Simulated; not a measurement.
InN:
```
InN
1.0
    3.58056     0.00000     0.00000
   -1.79028     3.10085     0.00000
    0.00000     0.00000     5.78780
In N
2 2
Direct
  0.66667   0.33333   0.00196
  0.33333   0.66667   0.50196
  0.66667   0.33333   0.62324
  0.33333   0.66667   0.12324
```

Relaxed with PBE. Special points in fractions of this cell's reciprocal vectors: Γ (0.000, 0.000, 0.000); M (0.500, 0.000, 0.000); K (0.333, 0.333, 0.000); A (0.000, 0.000, 0.500); L (0.500, 0.000, 0.500); H (0.333, 0.333, 0.500).

**Question.** List the band energies nearest the Fermi level at these points for DFT-PBE with PAW potentials.

**Answer.** In eV from the Fermi level; about four levels below and three above (degenerate sets whole), none deeper than 8.9 eV; points with the same levels are listed once.

```csv
k,below,above
Γ,-0.38 -0.04 -0.02 -0.02,2.63 6.73 8.91 8.91
M,-3.27 -2.22 -1.63 -0.85,3.66 4.38 5.20
K,-4.07 -2.26 -2.26 -2.04,4.90 5.52 5.52
A,-0.44 -0.44 -0.44 -0.44,2.22 2.22 6.90 6.90
L,-1.57 -1.57 -1.50 -1.50,3.32 3.32 6.32 6.32
H,-3.17 -3.17 -1.20 -1.20,5.01 5.01 6.03 6.03
```

Space group P6_3mc (wurtzite). The PBE relaxation kept the symmetry of its start; of distortions, only those at the zone centre were tested. The measured gap is 0.77 eV (E0, Γ; static lattice; as given in arXiv:2302.06325), which this level misses. The Fermi level of a semimetal is unsure by some 0.05 eV on such meshes. Scalar-relativistic: spin–orbit coupling is off unless named, which matters more the heavier the elements.

Potentials: the later of the program's two PAW sets.
